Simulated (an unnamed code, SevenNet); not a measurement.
For 1T (CdI2-type) PtS2, the machine-learned potential SevenNet-0 (trained on PBE and PBE+U data) gives:

| Quantity | Value |
|---|---|
| lattice constant a | 3.579 Å |
| lattice parameter c | 5.777 Å |

Task: What does r²SCAN-D4 (unnamed code, plane waves, PAW) give for the same quantities?

Result: 
- lattice constant a: 3.551 Å (falls by 0.8 %)
- lattice parameter c: 5.200 Å (falls by 10.0 %)

For comparison: lattice constant a 3.542 Å (measured, temperature not stated, no zero-point or thermal correction; as tabulated in Björkman (2014), arXiv:1406.2436); lattice parameter c 5.036 Å (measured, temperature not stated, zero-point anharmonic expansion removed (computed with revB86b-DF2); no thermal correction; as tabulated in Björkman (2014), arXiv:1406.2436).

Changes are worked out from the printed values.

Unless a cell is named, each level is at its own relaxed cell (SevenNet-0 21.37, r²SCAN-D4 18.93 Å³/atom).

Levels without +SOC leave out spin–orbit coupling, which shifts energies and cells of such heavy elements.

Caveats: SevenNet-0 keeps the same 1T layers but spaces them too widely, as its PBE training data have no dispersion correction. The unnamed code's density-functional and Hartree–Fock values are scalar-relativistic unless marked +SOC, with PAW data made under PBE.
